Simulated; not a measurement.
AlCo (CsCl type, space group No. 221), plane-wave PAW PBE, all energies at zero smearing, with the estimated change up to a 700 eV cutoff added, with one set of potentials and settings (totals compare only within such a set). Cell of 2 atoms (1 Al, 1 Co): -5664.843 eV.

| element | reference phase | E (eV/atom) |
|---|---|---|
| Al | Fm-3m, 1 atoms in the cell | -537.5049 |
| Co | P6_3/mmc, 2 atoms in the cell, spin-polarised | -5126.1559 |

Formation energy per atom, worked out: (-5664.843 − 1×(-537.5049) − 1×(-5126.1559))/2 = -0.591 eV/atom (-57 kJ per mol of atoms), at 0 K, without zero-point energy or fitted corrections.

Measured, for comparison: ΔH_f (eV/atom) -0.54 [room temperature; 298 K; as given in Amanda Wang, Ryan Kingsbury, Matthew McDermott et al., Scientific Reports (2021), doi:10.1038/s41598-021-94550-5] against -0.59. The calculation is for a static lattice.

Space group Pm-3m (CsCl type). The PBE relaxation kept the symmetry of its start. The workflow began spin-polarised and lost its moments. The references are the lowest solids computed at this level, not always the standard phases.

Potentials: the later of the program's two PAW sets.
